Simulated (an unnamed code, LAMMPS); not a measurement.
**How well does each level of theory give the bulk modulus B0 of fcc Sr?**

Reference value: 12.5 GPa (measured, corrected for temperature and zero-point phonon effects, sources range from 12.0 to 12.5; as tabulated in Levämäki et al. (2014), arXiv:1402.3671).

What do Lennard-Jones uff-vdw, LDA, BLYP, PBE, PBEsol, revPBE, RPBE, PBE-D3(BJ), r²SCAN, HSE06 give, and how far is each from the reference?


| level (code) | value (GPa) | cell (Å³/atom) | error (%) |
|---|---|---|---|
| Lennard-Jones uff-vdw (LAMMPS) | 3.5 | 31.36 | -72 |
| LDA (unnamed code) | 14.0 | 48.59 | +12.0 |
| BLYP (unnamed code) | 10.5 | 56.14 | -16.0 |
| PBE (unnamed code) | 11.6 | 54.81 | -7.2 |
| PBEsol (unnamed code) | 12.4 | 51.93 | -0.8 |
| revPBE (unnamed code) | 10.8 | 57.49 | -13.6 |
| RPBE (unnamed code) | 10.7 | 58.33 | -14.4 |
| PBE-D3(BJ) (unnamed code) | 12.4 | 52.18 | -0.8 |
| r²SCAN (unnamed code) | 11.7 | 56.78 | -6.4 |
| HSE06 (unnamed code) | 11.5 | 57.28 | -8.0 |

Leaving aside Lennard-Jones uff-vdw, which can be fitted to such values or carry a doubt: Nearest, and too close to rank with a margin of 4.1 % (twice that across the reference) picked here for doubts on the reference and the settings: PBEsol (-0.8 %), PBE-D3(BJ) (-0.8 %). Farthest off, and too close to rank by the same margin: BLYP (-16.0 %), RPBE (-14.4 %), revPBE (-13.6 %), LDA (+12.0 %). Within 15 %: LDA, PBE, PBEsol, revPBE, RPBE, PBE-D3(BJ), r²SCAN, HSE06. Of the first-principles levels, DFT without exact exchange (LDA, PBE, PBEsol, revPBE, RPBE, PBE-D3(BJ), r²SCAN) would do here.

Lennard-Jones uff-vdw: this is a force field's van der Waals term alone, without bonds or charges. Each level is taken at its own relaxed cell. Cutoffs and k meshes differ between the levels. The unnamed code's density-functional and Hartree–Fock values are scalar-relativistic unless marked +SOC, with PAW data made under PBE.

Differences are worked out from the printed values.

The unnamed code is a quantum-chemistry and plane-wave program.
